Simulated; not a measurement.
**BH4O (doublet): one geometry, many settings at distance O1–H3 along a hydrogen transfer = 1.046 Å**

What do other methods and options give for BH4O (doublet) at this geometry, and how long do they take?

The runs use an electronic-structure code, Gaussian basis; the settings change from run to run.

10 further runs of the same task are left out: 1 for a mislabelled method, 8 that didn't finish, 1 set aside as unsound or not needed.

**1. What is computed**

The geometry derives from fragments relaxed apart (PBE0/def2-TZVP) and kept rigid, so it is no stationary point. A hydrogen atom is moved between rigid fragments.

6 atoms, charge 0, spin multiplicity 2.

Atoms are counted from 1 here; the program's logs count them from 0.

Bond lengths: O1–H2 0.960 Å, O1–H3 1.046 Å, H3–B4 1.385 Å, B4–H5 1.191 Å, B4–H6 1.191 Å. Angles: H2–O1–H3 105.1°, O1–H3–B4 180.0°, H3–B4–H5 115.3°, H3–B4–H6 115.3°, H5–B4–H6 129.4°.

**2. NEVPT2(7,5)/6-31G**

in.yaml reads:

```yaml
crystal:
  periodic: [false, false, false]
  atoms:
    - {symbol: O, position_ang: [-1.070333, -0.030281, 0.000000]}
    - {symbol: H, position_ang: [-1.319643, 0.896295, 0.000000]}
    - {symbol: H, position_ang: [-0.024333, -0.030281, 0.000000]}
    - {symbol: B, position_ang: [1.360667, -0.030281, 0.000000]}
    - {symbol: H, position_ang: [1.869740, -0.030281, 1.077008]}
    - {symbol: H, position_ang: [1.869740, -0.030281, -1.077009]}
basis:
  gaussian: {orbitals: 6-31G}
magnetization: {spin_polarized: false, initial_magnetization: 1}
correlation: {method: sc_nevpt2, electrons: all, active_space: {window: {electrons: 7, orbitals: 5}}}
accuracy: high
scf: {lower_state_search: off}
```

Started as:

```bash
$ dft run in.yaml --threads 1 --pin off --events-out ev --progress --plain --max-ram 2393MiB
```

The log of the run:

```text
Functional definition: HF
  name "HF"
  cite "Fock, Z. Phys. 61, 126 (1930) doi:10.1007/BF01340294"
  parent pbe
  exchange = exact_x
  correlation = 0
these checks for a lower state are left out or cut short: stability, starts, cluster_reference, orbital_swaps, neighbouring_geometries, increment
586 factors; integrals over basis functions are off by at most 3.2e-9 eV
mean field evaluation 1: about -2764.2473 eV, gradient 3.2e1 eV
mean field evaluation 2: about -2764.2465 eV, gradient 3.2e1 eV
mean field evaluation 4: about -2766.8587 eV, gradient 2.1e0 eV
mean field evaluation 8: about -2766.8863 eV, gradient 1.3e-1 eV
mean field evaluation 16: about -2766.8867 eV, gradient 1.4e-8 eV
mean field -2766.88667785 eV, -101.6812099479 hartree, gradient 1.4e-8 eV, S^2 0.750000; 0 other end points of the search recorded, 0 dependent functions left out
reference -2766.88667785 eV, -101.6812099479 hartree; 9, 8 occupied and 17, 18 virtual orbitals, 586 factors
state -2767.59368598 eV, -101.7071920174 hartree
state -2767.59368598 eV, -101.7071920174 hartree; corrected -2771.82671490 eV, -101.8627529609 hartree
Total energy: -2771.82671490 eV, -101.8627529609 hartree
Checks for a lower state left out: stability, starts, cluster_reference, orbital_swaps, neighbouring_geometries, increment
```

Wall time 0.45 s (1 thread of Arm Neoverse V1, shared host).

From the report: 50 determinants; active occupations 2.00, 2.00, 1.98, 1.00, 0.02.

**3. CCSD on UHF/STO-3G**

Edit in.yaml of step 2 so:

```diff
@@ -10,6 +10,6 @@
 basis:
-  gaussian: {orbitals: 6-31G}
-magnetization: {spin_polarized: false, initial_magnetization: 1}
-correlation: {method: sc_nevpt2, electrons: all, active_space: {window: {electrons: 7, orbitals: 5}}}
-accuracy: high
+  gaussian: {orbitals: STO-3G, fitting: {mean_field: def2-universal-jkfit}}
+magnetization: {spin_polarized: true, initial_magnetization: 1}
+correlation: {method: ccsd, electrons: valence}
 scf: {lower_state_search: off}
+output: {forces: true}
```

The command is unchanged.

The log of the run, cut to the lines that bear on the results:

```text
Functional definition: HF
  name "HF"
  cite "Fock, Z. Phys. 61, 126 (1930) doi:10.1007/BF01340294"
  parent pbe
[...]
224 factors; integrals over basis functions are off by at most 5.1e-3 eV
[...]
mean field -2730.76007218 eV, -100.3535816768 hartree, gradient 1.6e-6 eV, S^2 0.773568; 0 other end points of the search recorded, 0 dependent functions left out
2 core orbitals not correlated: weight in the atoms' cores, before any rotation towards them, 1.000 or more for the frozen orbitals, at most 0.000 for the correlated occupied ones
reference -2730.76007218 eV, -100.3535816768 hartree; 7, 6 occupied and 5, 6 virtual orbitals, 224 factors
second order -1.70843393 eV of doubles, -0.00000000 eV of singles
cycle   1  -2.19109295 eV  change   -4.8e-1 eV  update   5.4e-2
[...]
cycle  15  -2.47608565 eV  change    1.1e-6 eV  update   8.2e-7
[...]
Total energy: -2733.23615783 eV, -100.4445761461 hartree
Atom 0 at    -1.070333    -0.030281     0.000000 Å, force    -3.989287    -4.683754    -0.000000 eV/Å
Atom 1 at    -1.319643     0.896295     0.000000 Å, force    -0.408157     4.189614    -0.000000 eV/Å
Atom 2 at    -0.024333    -0.030281     0.000000 Å, force     2.359276     0.365277     0.000000 eV/Å
Atom 3 at     1.360667    -0.030281     0.000000 Å, force     1.462308     0.185874     0.000000 eV/Å
Atom 4 at     1.869740    -0.030281     1.077008 Å, force     0.287930    -0.028505    -0.393011 eV/Å
Atom 5 at     1.869740    -0.030281    -1.077009 Å, force     0.287930    -0.028505     0.393011 eV/Å
Dipole moment:     0.153460     0.231856     0.000000 e Å
Checks for a lower state left out: starts, cluster_reference, orbital_swaps, neighbouring_geometries, increment
```

Run time: 0.24 s. Hardware: 1 thread of Arm Neoverse V1, shared host.

From the report: ⟨S²⟩ of the determinant 0.774 (pure doublet: 0.75); correlation -2.4761 eV; T1 0.009; largest double amplitude 0.07.

**4. CCSD on UHF/6-31G**

Edit in.yaml of step 3 so:

```diff
@@ -10,6 +10,6 @@
 basis:
-  gaussian: {orbitals: STO-3G, fitting: {mean_field: def2-universal-jkfit}}
+  gaussian: {orbitals: 6-31G}
 magnetization: {spin_polarized: true, initial_magnetization: 1}
+hamiltonian: {pseudopotentials: {relativity: none}}
 correlation: {method: ccsd, electrons: valence}
-scf: {lower_state_search: off}
 output: {forces: true}
```

The command is unchanged.

The log of the run, cut to the lines that bear on the results:

```text
Functional definition: HF
  name "HF"
  cite "Fock, Z. Phys. 61, 126 (1930) doi:10.1007/BF01340294"
  parent pbe
[...]
329 factors; integrals over basis functions are off by at most 3.0e-4 eV
[...]
mean field -2767.06028443 eV, -101.6875898721 hartree, gradient 2.9e-6 eV, S^2 0.767621; 5 other end points of the search recorded, 0 dependent functions left out
determinant -2767.06028443 eV, -101.6875898721 hartree, with singles and doubles -2772.38723280 eV, -101.8833516139 hartree
determinant -2765.56123782 eV, -101.6325009251 hartree, with singles and doubles -2771.19921395 eV, -101.8396927263 hartree
determinant -2763.80004968 eV, -101.5677784550 hartree, with singles and doubles -2768.55312754 eV, -101.7424508446 hartree
2 core orbitals not correlated: weight in the atoms' cores, before any rotation towards them, 1.000 or more for the frozen orbitals, at most 0.000 for the correlated occupied ones
reference -2767.06028443 eV, -101.6875898721 hartree; 7, 6 occupied and 17, 18 virtual orbitals, 329 factors
second order -4.74916300 eV of doubles, -0.00000000 eV of singles
cycle   1  -5.32695506 eV  change   -6.7e-6 eV  update   4.4e-4
[...]
cycle  11  -5.32695084 eV  change   -6.7e-7 eV  update   4.7e-7
[...]
Total energy: -2772.38723527 eV, -101.8833517046 hartree
Atom 0 at    -1.070333    -0.030281     0.000000 Å, force    -1.498336    -0.976387     0.000000 eV/Å
Atom 1 at    -1.319643     0.896295     0.000000 Å, force    -0.587673     1.210634     0.000000 eV/Å
Atom 2 at    -0.024333    -0.030281     0.000000 Å, force    -0.540163    -0.264480    -0.000000 eV/Å
Atom 3 at     1.360667    -0.030281     0.000000 Å, force     2.254238     0.107925    -0.000000 eV/Å
Atom 4 at     1.869740    -0.030281     1.077008 Å, force     0.185967    -0.038846     0.110061 eV/Å
Atom 5 at     1.869740    -0.030281    -1.077009 Å, force     0.185967    -0.038846    -0.110061 eV/Å
Dipole moment:     0.364560     0.373338    -0.000000 e Å
```

Run time: 1.3 s. Hardware: 1 thread of Arm Neoverse V1, shared host.

From the report: ⟨S²⟩ of the determinant 0.768 (pure doublet: 0.75); correlation -5.3270 eV; T1 0.012; largest double amplitude 0.04.

**5. NEVPT4(SD)(13,7)/6-31G**

Edit in.yaml of step 4 so:

```diff
@@ -11,5 +11,4 @@
   gaussian: {orbitals: 6-31G}
-magnetization: {spin_polarized: true, initial_magnetization: 1}
-hamiltonian: {pseudopotentials: {relativity: none}}
-correlation: {method: ccsd, electrons: valence}
-output: {forces: true}
+magnetization: {spin_polarized: false, initial_magnetization: 1}
+correlation: {method: fic_nevpt4_sd, electrons: outside_noble_gas, active_space: {window: {electrons: 13, orbitals: 7}}}
+accuracy: high
```

The command is unchanged.

The log of the run:

```text
Functional definition: HF
  name "HF"
  cite "Fock, Z. Phys. 61, 126 (1930) doi:10.1007/BF01340294"
  parent pbe
  exchange = exact_x
  correlation = 0
586 factors; integrals over basis functions are off by at most 3.2e-9 eV
mean field evaluation 1: about -2764.2473 eV, gradient 3.2e1 eV
mean field evaluation 2: about -2764.2465 eV, gradient 3.2e1 eV
mean field evaluation 4: about -2766.8587 eV, gradient 2.1e0 eV
mean field evaluation 8: about -2766.8863 eV, gradient 1.3e-1 eV
mean field evaluation 16: about -2766.8867 eV, gradient 1.4e-8 eV
mean field evaluation 32: about -2766.4423 eV, gradient 9.2e0 eV
mean field -2766.88667785 eV, -101.6812099479 hartree, gradient 1.4e-8 eV, S^2 0.750000; 4 other end points of the search recorded, 0 dependent functions left out
reference -2766.88667785 eV, -101.6812099479 hartree; 9, 8 occupied and 17, 18 virtual orbitals, 586 factors
state -2766.88667785 eV, -101.6812099479 hartree
state -2766.88667785 eV, -101.6812099479 hartree; corrected -2772.18739948 eV, -101.8760078747 hartree
Total energy: -2772.18739948 eV, -101.8760078747 hartree
```

Run time: 0.78 s. Hardware: 1 thread of Arm Neoverse V1, shared host.

From the report: 5 determinants; active occupations 2.00, 2.00, 2.00, 2.00, 2.00, 2.00, 1.00.

**6. CISD/cc-pVDZ**

Edit in.yaml of step 5 so:

```diff
@@ -10,5 +10,6 @@
 basis:
-  gaussian: {orbitals: 6-31G}
+  gaussian: {orbitals: cc-pVDZ}
 magnetization: {spin_polarized: false, initial_magnetization: 1}
-correlation: {method: fic_nevpt4_sd, electrons: outside_noble_gas, active_space: {window: {electrons: 13, orbitals: 7}}}
-accuracy: high
+correlation: {active_space: {ras: {orbitals: [6, 1, 39], electrons: 13, max_holes: 2, max_particles: 2}, fixed_orbitals: true}}
+scf: {lower_state_search: off}
+output: {forces: true}
```

Same command.

The log of the run, cut to the lines that bear on the results:

```text
Functional definition: HF
  name "HF"
  cite "Fock, Z. Phys. 61, 126 (1930) doi:10.1007/BF01340294"
  parent pbe
[...]
433 factors; integrals over basis functions are off by at most 1.4e-3 eV
[...]
mean field -2768.32037159 eV, -101.7338972211 hartree, gradient 3.9e-6 eV, S^2 0.750000; 0 other end points of the search recorded, 0 dependent functions left out
reference -2768.32037159 eV, -101.7338972211 hartree; 9, 8 occupied and 39, 40 virtual orbitals, 433 factors
state -2776.30106774 eV, -102.0271823949 hartree
[...]
Total energy: -2776.30106774 eV, -102.0271823949 hartree
Atom 0 at    -1.070333    -0.030281     0.000000 Å, force    -1.212262    -0.501858     0.000000 eV/Å
Atom 1 at    -1.319643     0.896295     0.000000 Å, force     0.212428     0.323434    -0.000000 eV/Å
Atom 2 at    -0.024333    -0.030281     0.000000 Å, force    -1.523575     0.116585    -0.000000 eV/Å
Atom 3 at     1.360667    -0.030281     0.000000 Å, force     2.171228     0.051648     0.000000 eV/Å
Atom 4 at     1.869740    -0.030281     1.077008 Å, force     0.176090     0.005095     0.119178 eV/Å
Atom 5 at     1.869740    -0.030281    -1.077009 Å, force     0.176090     0.005095    -0.119178 eV/Å
Dipole moment:     0.297415     0.299637    -0.000000 e Å
Checks for a lower state left out: starts, cluster_reference, orbital_swaps, neighbouring_geometries, increment
```

Run time: 6.5 s. Hardware: 1 thread of Arm Neoverse V1, shared host.

From the report: 72,012 determinants.

**7. CCSD on ROHF/6-31G**

Edit in.yaml of step 6 so:

```diff
@@ -10,6 +10,5 @@
 basis:
-  gaussian: {orbitals: cc-pVDZ}
+  gaussian: {orbitals: 6-31G}
 magnetization: {spin_polarized: false, initial_magnetization: 1}
-correlation: {active_space: {ras: {orbitals: [6, 1, 39], electrons: 13, max_holes: 2, max_particles: 2}, fixed_orbitals: true}}
-scf: {lower_state_search: off}
+correlation: {method: ccsd, electrons: outside_noble_gas}
 output: {forces: true}
```

The command is unchanged.

The log of the run, cut to the lines that bear on the results:

```text
Functional definition: HF
  name "HF"
  cite "Fock, Z. Phys. 61, 126 (1930) doi:10.1007/BF01340294"
  parent pbe
[...]
329 factors; integrals over basis functions are off by at most 3.0e-4 eV
[...]
mean field -2766.88662966 eV, -101.6812081768 hartree, gradient 2.9e-6 eV, S^2 0.750000; 5 other end points of the search recorded, 0 dependent functions left out
[...]
determinant -2766.88662966 eV, -101.6812081768 hartree, with singles and doubles -2772.38279414 eV, -101.8831884961 hartree
determinant -2765.45376903 eV, -101.6285515201 hartree, with singles and doubles -2771.19944772 eV, -101.8397013173 hartree
determinant -2763.75444316 eV, -101.5661024461 hartree, with singles and doubles -2768.55279939 eV, -101.7424387850 hartree
2 core orbitals not correlated: weight in the atoms' cores, before any rotation towards them, 1.000 or more for the frozen orbitals, at most 0.000 for the correlated occupied ones
reference -2766.88662966 eV, -101.6812081768 hartree; 7, 6 occupied and 17, 18 virtual orbitals, 329 factors
second order -4.89705646 eV of doubles, -0.08761452 eV of singles
cycle   1  -5.49601655 eV  change    1.5e-4 eV  update   7.1e-4
[...]
cycle  11  -5.49596799 eV  change   -1.4e-6 eV  update   5.6e-7
[...]
Total energy: -2772.38259765 eV, -101.8831812753 hartree
Atom 0 at    -1.070333    -0.030281     0.000000 Å, force    -1.461492    -0.970940     0.000000 eV/Å
Atom 1 at    -1.319643     0.896295     0.000000 Å, force    -0.589444     1.206702    -0.000000 eV/Å
Atom 2 at    -0.024333    -0.030281     0.000000 Å, force    -0.589354    -0.265257     0.000000 eV/Å
Atom 3 at     1.360667    -0.030281     0.000000 Å, force     2.269492     0.107215     0.000000 eV/Å
Atom 4 at     1.869740    -0.030281     1.077008 Å, force     0.185399    -0.038860     0.110941 eV/Å
Atom 5 at     1.869740    -0.030281    -1.077009 Å, force     0.185399    -0.038860    -0.110941 eV/Å
Dipole moment:     0.366388     0.373332    -0.000000 e Å
```

Run time: 1.2 s. Hardware: 1 thread of Arm Neoverse V1, shared host.

From the report: correlation -5.4960 eV; T1 0.017; largest double amplitude 0.04.

**8. All runs side by side**

Where basis and cores are those of an earlier UCCSDT(Q)/cc-pVDZ run (-2777.1650 eV), and the state is the same kind, the miss against it is given.

| level | correlated | functions | energy (eV) | from UCCSDT(Q) (meV) | time |
| --- | --- | --- | --- | --- | --- |
| NEVPT2(7,5)/6-31G | all | 26 | -2771.8267 |  | 0.45 s |
| CCSD on UHF/STO-3G | valence | 14 | -2733.2362 |  | 0.24 s |
| CCSD on UHF/6-31G | valence | 26 | -2772.3872 |  | 1.3 s |
| NEVPT4(SD)(13,7)/6-31G | outside noble gas | 26 | -2772.1874 |  | 0.78 s |
| CISD/cc-pVDZ | outside noble gas | 48 | -2776.3011 | 863.9 | 6.5 s |
| CCSD on ROHF/6-31G | outside noble gas | 26 | -2772.3826 |  | 1.2 s |

**9. Results**

| quantity | value |
| --- | --- |
| runs | 6 |
| quickest | CCSD on UHF/STO-3G, 0.24 s |
| slowest | CISD/cc-pVDZ, 6.5 s |

Total energies in different bases, with other cores or another treatment of relativity can't be set against each other. CISD/cc-pVDZ took 27 times as long as CCSD on UHF/STO-3G; the jobs differ in more than the method.
